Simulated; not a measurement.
**AlNH₃ (quartet): correlated methods under varied settings**

What do other methods and options give for AlNH₃ (quartet) at this geometry, and how long do they take?

Program: an electronic-structure code, Gaussian basis. Level of theory: the settings change from run to run. These are calculated values, not measurements.

24 further runs of the same task are left out: 3 for a known fault of the program, 11 that didn't finish, 10 set aside as unsound or not needed.

**1. The system**

The geometry is a PBE0/def2-TZVP stationary point (not a proven minimum) of the parent state, kept for this charge and spin.

5 atoms, charge 0, spin multiplicity 4.

Atoms are counted from 1 here; the program's logs count them from 0.

Bond lengths: Al1–N2 1.774 Å, Al1–H3 1.604 Å, N2–H4 1.009 Å, N2–H5 1.007 Å. Angles: N2–Al1–H3 115.8°, Al1–N2–H4 124.4°, Al1–N2–H5 125.4°, H4–N2–H5 110.2°.

**2. NEVPT4(SD)(11,8)/6-31G**

Input file in.yaml:

```yaml
crystal:
  periodic: [false, false, false]
  atoms:
    - {symbol: Al, position_ang: [0.000000, -0.104009, 0.648758]}
    - {symbol: N, position_ang: [0.000000, 0.087527, -1.114734]}
    - {symbol: H, position_ang: [0.000000, 1.256470, 1.498750]}
    - {symbol: H, position_ang: [0.000000, 0.977077, -1.591329]}
    - {symbol: H, position_ang: [0.000000, -0.665655, -1.783277]}
basis:
  gaussian: {orbitals: 6-31G}
magnetization: {spin_polarized: false, initial_magnetization: 3}
correlation: {method: fic_nevpt4_sd, electrons: valence, active_space: {window: {electrons: 11, orbitals: 8}}}
scf: {lower_state_search: off}
```

Launch:

```bash
dft run in.yaml --threads 1 --pin off --events-out ev --progress --plain --max-ram 2393MiB
```

Log:

```text
Functional definition: HF
  name "HF"
  cite "Fock, Z. Phys. 61, 126 (1930) doi:10.1007/BF01340294"
  parent pbe
  exchange = exact_x
  correlation = 0
these checks for a lower state are left out or cut short: stability, starts, cluster_reference, orbital_swaps, neighbouring_geometries, increment
366 factors; integrals over basis functions are off by at most 2.5e-4 eV
mean field evaluation 1: about -8105.5775 eV, gradient 1.3e1 eV
mean field evaluation 2: about -8105.5809 eV, gradient 1.3e1 eV
mean field evaluation 4: about -8106.7269 eV, gradient 6.9e-1 eV
mean field evaluation 8: about -8106.7315 eV, gradient 8.7e-4 eV
mean field -8106.73148319 eV, -297.9168870674 hartree, gradient 6.6e-6 eV, S^2 3.750000; 0 other end points of the search recorded, 0 dependent functions left out
reference -8106.73148319 eV, -297.9168870674 hartree; 13, 10 occupied and 15, 18 virtual orbitals, 366 factors
state -8107.29929252 eV, -297.9377536753 hartree
state -8107.29929252 eV, -297.9377536753 hartree; corrected -8110.15779904 eV, -298.0428018522 hartree
Total energy: -8110.15779904 eV, -298.0428018522 hartree
Checks for a lower state left out: stability, starts, cluster_reference, orbital_swaps, neighbouring_geometries, increment
```

Wall time 4.2 s (1 thread of Intel Xeon at 2.50GHz, shared host).

From the report: 260 determinants; active occupations 2.00, 2.00, 2.00, 1.98, 1.00, 1.00, 1.00, 0.02.

**3. CISDTQ/STO-3G**

Changes to in.yaml since step 2:

```diff
@@ -9,5 +9,6 @@
 basis:
-  gaussian: {orbitals: 6-31G}
+  gaussian: {orbitals: STO-3G}
 magnetization: {spin_polarized: false, initial_magnetization: 3}
-correlation: {method: fic_nevpt4_sd, electrons: valence, active_space: {window: {electrons: 11, orbitals: 8}}}
+correlation: {active_space: {ras: {orbitals: [4, 3, 4], electrons: 11, max_holes: 4, max_particles: 4}, fixed_orbitals: true}}
 scf: {lower_state_search: off}
+output: {forces: true}
```

Same command.

Log:

```text
Functional definition: HF
  name "HF"
  cite "Fock, Z. Phys. 61, 126 (1930) doi:10.1007/BF01340294"
  parent pbe
  exchange = exact_x
  correlation = 0
these checks for a lower state are left out or cut short: starts, cluster_reference, orbital_swaps, neighbouring_geometries, increment
199 factors; integrals over basis functions are off by at most 2.9e-5 eV
mean field evaluation 1: about -8004.4377 eV, gradient 1.2e1 eV
mean field evaluation 2: about -8004.4778 eV, gradient 1.2e1 eV
mean field evaluation 4: about -8005.7566 eV, gradient 9.1e-1 eV
mean field evaluation 8: about -8005.7667 eV, gradient 3.4e-6 eV
mean field -8005.76672266 eV, -294.2065005543 hartree, gradient 8.1e-7 eV, S^2 3.750000; 0 other end points of the search recorded, 0 dependent functions left out
reference -8005.76672266 eV, -294.2065005543 hartree; 13, 10 occupied and 4, 7 virtual orbitals, 199 factors
state -8007.76640112 eV, -294.2799873820 hartree
the calculation of the forces begins
Total energy: -8007.76640112 eV, -294.2799873820 hartree
Atom 0 at     0.000000    -0.104009     0.648758 Å, force     0.000000    -0.617999     7.385519 eV/Å
Atom 1 at     0.000000     0.087527    -1.114734 Å, force    -0.000000     0.909356    -1.464412 eV/Å
Atom 2 at     0.000000     1.256470     1.498750 Å, force    -0.000000    -0.796389    -1.315412 eV/Å
Atom 3 at     0.000000     0.977077    -1.591329 Å, force    -0.000000     2.833496    -2.119416 eV/Å
Atom 4 at     0.000000    -0.665655    -1.783277 Å, force     0.000000    -2.328464    -2.486279 eV/Å
Dipole moment:     0.000000    -0.225004    -1.204927 e Å
Checks for a lower state left out: starts, cluster_reference, orbital_swaps, neighbouring_geometries, increment
```

Wall time 2.7 s (1 thread of Intel Xeon at 2.50GHz, shared host).

From the report: 30,559 determinants.

**4. MP2 on ROHF/cc-pVDZ**

Changes to in.yaml since step 3:

```diff
@@ -9,6 +9,5 @@
 basis:
-  gaussian: {orbitals: STO-3G}
+  gaussian: {orbitals: cc-pVDZ}
 magnetization: {spin_polarized: false, initial_magnetization: 3}
-correlation: {active_space: {ras: {orbitals: [4, 3, 4], electrons: 11, max_holes: 4, max_particles: 4}, fixed_orbitals: true}}
-scf: {lower_state_search: off}
+correlation: {method: mp2, electrons: outside_noble_gas}
 output: {forces: true}
```

Launched as before.

Log:

```text
Functional definition: HF
  name "HF"
  cite "Fock, Z. Phys. 61, 126 (1930) doi:10.1007/BF01340294"
  parent pbe
  exchange = exact_x
  correlation = 0
445 factors; integrals over basis functions are off by at most 1.4e-3 eV
mean field evaluation 1: about -8106.7258 eV, gradient 1.4e1 eV
mean field evaluation 2: about -8106.7282 eV, gradient 1.4e1 eV
mean field evaluation 4: about -8108.0606 eV, gradient 8.3e-1 eV
mean field evaluation 8: about -8108.0687 eV, gradient 9.3e-4 eV
mean field evaluation 16: about -8103.8577 eV, gradient 1.2e-3 eV
mean field evaluation 32: about -8103.8536 eV, gradient 4.5e-1 eV
mean field evaluation 64: about -8103.4840 eV, gradient 5.8e0 eV
mean field -8108.06868738 eV, -297.9660284149 hartree, gradient 1.4e-6 eV, S^2 3.750000; 7 other end points of the search recorded, 0 dependent functions left out
mean field evaluation 96: about -8103.8527 eV, gradient 7.2e-1 eV
6 core orbitals not correlated: weight in the atoms' cores, before any rotation towards them, 1.000 or more for the frozen orbitals, at most 0.000 for the correlated occupied ones
reference -8108.06868738 eV, -297.9660284149 hartree; 7, 4 occupied and 34, 37 virtual orbitals, 445 factors
second order -5.00944124 eV of doubles, -0.09064008 eV of singles
the calculation of the forces begins
Total energy: -8113.16876870 eV, -298.1534529464 hartree
Atom 0 at     0.000000    -0.104009     0.648758 Å, force     0.000000    -1.018578     6.145209 eV/Å
Atom 1 at     0.000000     0.087527    -1.114734 Å, force    -0.000000     0.858280    -4.506760 eV/Å
Atom 2 at     0.000000     1.256470     1.498750 Å, force    -0.000000     0.019305    -0.383213 eV/Å
Atom 3 at     0.000000     0.977077    -1.591329 Å, force    -0.000000     0.780417    -0.615255 eV/Å
Atom 4 at     0.000000    -0.665655    -1.783277 Å, force     0.000000    -0.639424    -0.639981 eV/Å
Dipole moment:     0.000000     0.084719    -1.371240 e Å
```

Run time: 10 s. Hardware: 1 thread of Intel Xeon at 2.50GHz, shared host.

**5. CCSD(T) on UHF/def2-mTZVP**

Changes to in.yaml since step 4:

```diff
@@ -9,5 +9,5 @@
 basis:
-  gaussian: {orbitals: cc-pVDZ}
-magnetization: {spin_polarized: false, initial_magnetization: 3}
-correlation: {method: mp2, electrons: outside_noble_gas}
-output: {forces: true}
+  gaussian: {orbitals: def2-mTZVP}
+magnetization: {spin_polarized: true, initial_magnetization: 3}
+correlation: {method: ccsd_t, electrons: valence}
+accuracy: high
```

Launched as before.

Log:

```text
Functional definition: HF
  name "HF"
  cite "Fock, Z. Phys. 61, 126 (1930) doi:10.1007/BF01340294"
  parent pbe
  exchange = exact_x
  correlation = 0
946 factors; integrals over basis functions are off by at most 3.9e-9 eV
mean field evaluation 1: about -8107.0365 eV, gradient 1.3e1 eV
mean field evaluation 2: about -8107.1040 eV, gradient 1.3e1 eV
mean field evaluation 4: about -8108.6159 eV, gradient 1.5e0 eV
mean field evaluation 8: about -8108.6665 eV, gradient 3.8e-1 eV
mean field evaluation 16: about -8108.6725 eV, gradient 4.5e-6 eV
mean field evaluation 32: about -8104.5293 eV, gradient 1.9e0 eV
mean field evaluation 64: about -8104.5605 eV, gradient 1.1e-1 eV
mean field evaluation 96: about -8107.0776 eV, gradient 1.9e0 eV
mean field evaluation 128: about -8104.1710 eV, gradient 7.9e-1 eV
mean field evaluation 160: about -8103.4441 eV, gradient 2.3e1 eV
mean field evaluation 192: about -8106.3865 eV, gradient 3.7e0 eV
mean field evaluation 224: about -8107.1624 eV, gradient 1.6e-1 eV
mean field evaluation 256: about -8105.0006 eV, gradient 3.5e-1 eV
mean field -8108.67254389 eV, -297.9882197321 hartree, gradient 1.9e-8 eV, S^2 3.761360; 3 other end points of the search recorded, 0 dependent functions left out
determinant -8108.67254389 eV, -297.9882197321 hartree, with singles and doubles -8114.04164709 eV, -298.1855306357 hartree
determinant -8107.16381234 eV, -297.9327748704 hartree, with singles and doubles -8112.81770750 eV, -298.1405516855 hartree
determinant -8106.84777603 eV, -297.9211607502 hartree, with singles and doubles -8112.69647023 eV, -298.1360962979 hartree
6 core orbitals not correlated: weight in the atoms' cores, before any rotation towards them, 1.000 or more for the frozen orbitals, at most 0.000 for the correlated occupied ones
reference -8108.67254389 eV, -297.9882197321 hartree; 7, 4 occupied and 37, 40 virtual orbitals, 946 factors
second order -4.63075903 eV of doubles, -0.00000000 eV of singles
cycle   1  -5.36191399 eV  change   -1.7e-1 eV  update   1.8e-2
cycle   2  -5.37611860 eV  change   -1.4e-2 eV  update   6.1e-3
cycle   3  -5.38065877 eV  change   -4.5e-3 eV  update   2.4e-3
cycle   4  -5.38177292 eV  change   -1.1e-3 eV  update   9.0e-4
cycle   5  -5.38197547 eV  change   -2.0e-4 eV  update   3.6e-4
cycle   6  -5.38202807 eV  change   -5.3e-5 eV  update   1.3e-4
cycle   7  -5.38205750 eV  change   -2.9e-5 eV  update   4.8e-5
cycle   8  -5.38206396 eV  change   -6.5e-6 eV  update   1.9e-5
cycle   9  -5.38206116 eV  change    2.8e-6 eV  update   8.0e-6
cycle  10  -5.38206007 eV  change    1.1e-6 eV  update   3.2e-6
cycle  11  -5.38205980 eV  change    2.6e-7 eV  update   1.2e-6
cycle  12  -5.38205971 eV  change    9.0e-8 eV  update   4.6e-7
cycle  13  -5.38205970 eV  change    1.5e-8 eV  update   1.7e-7
cycle  14  -5.38205965 eV  change    4.9e-8 eV  update   6.1e-8
cycle  15  -5.38205963 eV  change    2.2e-8 eV  update   2.9e-8
cycle  16  -5.38205962 eV  change    8.9e-9 eV  update   1.7e-8
cycle  17  -5.38205950 eV  change    1.2e-7 eV  update   6.2e-8
cycle  18  -5.38205950 eV  change   -3.6e-9 eV  update   1.8e-8
cycle  19  -5.38205950 eV  change   3.3e-10 eV  update   5.6e-9
cycle  20  -5.38205950 eV  change  -7.3e-11 eV  update   2.2e-9
cycle  21  -5.38205950 eV  change   3.0e-10 eV  update  8.9e-10
perturbative correction -0.11095088 eV, -0.0040773696 hartree
Total energy: -8114.16555427 eV, -298.1900841404 hartree
```

Run time: 21 s. Hardware: 1 thread of Intel Xeon at 2.50GHz, shared host.

From the report: ⟨S²⟩ of the determinant 3.761 (pure quartet: 3.75); correlation -5.4930 eV; T1 0.013; largest double amplitude 0.03.

**6. CISD/def2-mTZVP**

Changes to in.yaml since step 5:

```diff
@@ -9,5 +9,6 @@
 basis:
-  gaussian: {orbitals: def2-mTZVP}
-magnetization: {spin_polarized: true, initial_magnetization: 3}
-correlation: {method: ccsd_t, electrons: valence}
+  gaussian: {orbitals: def2-mTZVP, fitting: {mean_field: def2-universal-jkfit}}
+magnetization: {spin_polarized: false, initial_magnetization: 3}
+correlation: {active_space: {ras: {orbitals: [4, 3, 37], electrons: 11, max_holes: 2, max_particles: 2}, fixed_orbitals: true}}
 accuracy: high
+output: {forces: true}
```

The command is unchanged.

Log:

```text
Functional definition: HF
  name "HF"
  cite "Fock, Z. Phys. 61, 126 (1930) doi:10.1007/BF01340294"
  parent pbe
  exchange = exact_x
  correlation = 0
259 factors; integrals over basis functions are off by at most 7.7e-1 eV
mean field evaluation 1: about -8107.1361 eV, gradient 1.6e1 eV
mean field evaluation 2: about -8108.3913 eV, gradient 3.5e0 eV
mean field evaluation 4: about -8108.5274 eV, gradient 3.2e-1 eV
mean field evaluation 8: about -8097.5181 eV, gradient 3.7e1 eV
mean field evaluation 16: about -8106.8203 eV, gradient 1.4e-1 eV
mean field evaluation 32: about -8104.4988 eV, gradient 1.2e-8 eV
mean field evaluation 64: about -8108.5279 eV, gradient 1.3e-8 eV
mean field -8108.52785335 eV, -297.9829024529 hartree, gradient 1.3e-8 eV, S^2 3.750000; 8 other end points of the search recorded, 0 dependent functions left out
reference -8108.52785335 eV, -297.9829024529 hartree; 13, 10 occupied and 37, 40 virtual orbitals, 259 factors
state -8113.75208996 eV, -298.1748896072 hartree
the calculation of the forces begins
Total energy: -8113.75208996 eV, -298.1748896072 hartree
Atom 0 at     0.000000    -0.104009     0.648758 Å, force    -0.000000    -0.973392     5.469632 eV/Å
Atom 1 at     0.000000     0.087527    -1.114734 Å, force     0.000000     0.816362    -4.340611 eV/Å
Atom 2 at     0.000000     1.256470     1.498750 Å, force     0.000000     0.059717    -0.352281 eV/Å
Atom 3 at     0.000000     0.977077    -1.591329 Å, force    -0.000000     0.576550    -0.389892 eV/Å
Atom 4 at     0.000000    -0.665655    -1.783277 Å, force    -0.000000    -0.479237    -0.386848 eV/Å
Dipole moment:    -0.000000     0.074541    -1.427618 e Å
```

Wall time 33 s (1 thread of Intel Xeon at 2.50GHz, shared host).

From the report: 153,392 determinants.

**7. CISD/6-31G**

Input file in.yaml:

```yaml
crystal:
  periodic: [false, false, false]
  atoms:
    - {symbol: Al, position_ang: [0.000000, -0.104009, 0.648758]}
    - {symbol: N, position_ang: [0.000000, 0.087527, -1.114734]}
    - {symbol: H, position_ang: [0.000000, 1.256470, 1.498750]}
    - {symbol: H, position_ang: [0.000000, 0.977077, -1.591329]}
    - {symbol: H, position_ang: [0.000000, -0.665655, -1.783277]}
basis:
  gaussian: {orbitals: 6-31G}
magnetization: {spin_polarized: false, initial_magnetization: 3}
correlation: {active_space: {ras: {orbitals: [4, 3, 15], electrons: 11, max_holes: 2, max_particles: 2}, fixed_orbitals: true}}
```

Same command.

Log:

```text
Functional definition: HF
  name "HF"
  cite "Fock, Z. Phys. 61, 126 (1930) doi:10.1007/BF01340294"
  parent pbe
  exchange = exact_x
  correlation = 0
366 factors; integrals over basis functions are off by at most 2.5e-4 eV
mean field evaluation 1: about -8105.5775 eV, gradient 1.3e1 eV
mean field evaluation 2: about -8105.5809 eV, gradient 1.3e1 eV
mean field evaluation 4: about -8106.7269 eV, gradient 6.9e-1 eV
mean field evaluation 8: about -8106.7315 eV, gradient 8.7e-4 eV
mean field evaluation 16: about -8102.1453 eV, gradient 6.6e-3 eV
mean field evaluation 32: about -8101.6188 eV, gradient 2.0e0 eV
mean field evaluation 64: about -8101.9366 eV, gradient 4.4e0 eV
mean field -8106.73148319 eV, -297.9168870674 hartree, gradient 6.6e-6 eV, S^2 3.750000; 8 other end points of the search recorded, 0 dependent functions left out
reference -8106.73148319 eV, -297.9168870674 hartree; 13, 10 occupied and 15, 18 virtual orbitals, 366 factors
state -8110.10186461 eV, -298.0407462999 hartree
Total energy: -8110.10186461 eV, -298.0407462999 hartree
```

It took 6.5 s on 1 thread of Intel Xeon at 2.50GHz, shared host.

From the report: 26,127 determinants.

**8. CASSCF(9,6)/6-31G***

Changes to in.yaml since step 7:

```diff
@@ -9,4 +9,5 @@
 basis:
-  gaussian: {orbitals: 6-31G}
+  gaussian: {orbitals: "6-31G*"}
 magnetization: {spin_polarized: false, initial_magnetization: 3}
-correlation: {active_space: {ras: {orbitals: [4, 3, 15], electrons: 11, max_holes: 2, max_particles: 2}, fixed_orbitals: true}}
+correlation: {active_space: {window: {electrons: 9, orbitals: 6}}}
+output: {forces: true}
```

The command is unchanged.

Log:

```text
Functional definition: HF
  name "HF"
  cite "Fock, Z. Phys. 61, 126 (1930) doi:10.1007/BF01340294"
  parent pbe
  exchange = exact_x
  correlation = 0
397 factors; integrals over basis functions are off by at most 7.7e-4 eV
mean field evaluation 1: about -8106.1538 eV, gradient 1.5e1 eV
mean field evaluation 2: about -8106.1810 eV, gradient 1.5e1 eV
mean field evaluation 4: about -8107.4817 eV, gradient 8.6e-1 eV
mean field evaluation 8: about -8107.4879 eV, gradient 8.3e-2 eV
mean field evaluation 16: about -8096.3767 eV, gradient 3.5e1 eV
mean field evaluation 32: about -8105.6596 eV, gradient 3.4e-4 eV
mean field evaluation 64: about -8104.8230 eV, gradient 4.6e0 eV
mean field -8107.48794366 eV, -297.9446864767 hartree, gradient 2.2e-6 eV, S^2 3.750000; 7 other end points of the search recorded, 0 dependent functions left out
reference -8107.48794366 eV, -297.9446864767 hartree; 13, 10 occupied and 27, 30 virtual orbitals, 397 factors
state -8107.49040561 eV, -297.9447769519 hartree
the calculation of the forces begins
Total energy: -8107.49040561 eV, -297.9447769519 hartree
Atom 0 at     0.000000    -0.104009     0.648758 Å, force     0.000000    -1.003510     5.860538 eV/Å
Atom 1 at     0.000000     0.087527    -1.114734 Å, force    -0.000000     1.011352    -5.462861 eV/Å
Atom 2 at     0.000000     1.256470     1.498750 Å, force    -0.000000     0.010843    -0.429499 eV/Å
Atom 3 at     0.000000     0.977077    -1.591329 Å, force     0.000000     0.012690    -0.047411 eV/Å
Atom 4 at     0.000000    -0.665655    -1.783277 Å, force     0.000000    -0.031375     0.079233 eV/Å
Dipole moment:    -0.000000     0.069759    -1.429202 e Å
```

Wall time 18 s (1 thread of Intel Xeon at 2.50GHz, shared host).

From the report: 20 determinants; active occupations 2.00, 2.00, 2.00, 1.00, 1.00, 1.00.

[end of part 1 of 2]
